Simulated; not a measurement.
Equilibrium lattice constant a of some elemental metals

Method: PBE-D3(BJ) (plane waves, PAW). Some runs at this level warned that an interatomic distance lies near a switch of the dispersion term, which can move the cell. References are measured values corrected to a static lattice or taken at low temperature (these still hold zero-point motion). The table is a random draw of 6 from 25 solids with such references.

Values in Å.

```tsv
solid	reference	PBE-D3(BJ)	error (%)
fcc Ir	3.831	3.841	+0.26
bcc Mo	3.141	3.130	-0.35
fcc Al	4.018	3.983	-0.87
bcc Ta	3.299	3.285	-0.42
antiferromagnetic bcc Cr	2.877	2.829	-1.67
bcc Rb	5.576	5.555	-0.38
```

Over these 6 solids the mean error is -0.57 %, the mean absolute error 0.66 % (median 0.40 %), and the worst case antiferromagnetic bcc Cr at -1.67 %; the value is too low in 5 of 6 cases. Over all 25 the mean error is -0.79 % and the mean absolute error 1.07 % (median 0.87 %).

All these references are brought to a static lattice.

Spin–orbit coupling is left out, also for the solids with elements from indium on (fcc Ir, bcc Ta); its size isn't shown.

Differences are worked out from the printed values.

Caveats: the commensurate order stands in for chromium's spin-density wave, and the size of the moments varies much between levels (antiferromagnetic bcc Cr). The program's density-functional and Hartree–Fock values are scalar-relativistic unless marked +SOC, with PAW data made under PBE.

The program's runs of these crystals have no spin polarisation, but for antiferromagnetic bcc Cr.

Density-functional runs with spin start from opposed moments for antiferromagnetic bcc Cr.

Not in this set, of the elemental metals with a reference value in our tables and a result at some level: 19 for a reference at room or unstated temperature (hcp Be, hcp Cd, hcp Co, hcp Hf, body-centred tetragonal In and 14 more). These can be a level's worst cases. Values held back for tests aren't counted. Layered and molecular crystals are counted apart. The metals Ce to Yb are counted apart.

References as tabulated in Mejia-Rodriguez and Trickey (2018), arXiv:1807.09216; Levämäki et al. (2014), arXiv:1402.3671; Csonka et al. (2009), arXiv:0903.4037.
